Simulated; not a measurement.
Chalcopyrite AgGaS2 was calculated with B3LYP (VWN-RPA form) (plane waves, PAW).

Run with plane-wave cutoff 460 eV, 6×6×6 k mesh, Fermi–Dirac smearing 0.01 eV, no spin polarisation, scalar-relativistic PAW data made under PBE.

Cell (measured lattice):

```
AgGaS2
1.0
   -2.87870     2.87870     5.15200
    2.87870    -2.87870     5.15200
    2.87870     2.87870    -5.15200
Ga Ag S
2 2 4
Direct
  0.50000   0.50000   0.00000
  0.25000   0.75000   0.50000
  0.00000   0.00000   0.00000
  0.75000   0.25000   0.50000
  0.87500   0.84183   0.46683
  0.15817   0.62500   0.03317
  0.37500   0.40817   0.53317
  0.59183   0.12500   0.96683
```

Predict the band gap.


- band gap = 2.39 eV (on the SCF k mesh)

Measured, for comparison: band gap 2.73 eV (temperature not stated, no zero-point or thermal correction, direct or pseudo-direct at Γ; as tabulated in Ghosh et al. (2024), arXiv:2401.16805).

Note: cell and atoms aren't relaxed at this level (largest force component 0.42 eV/Å, pressure 4.2 GPa).

Spin–orbit coupling is not included.

The computed numbers hold no vibrational or temperature effects.

It cost about 12 core-minutes (a rough figure) of CPU time.
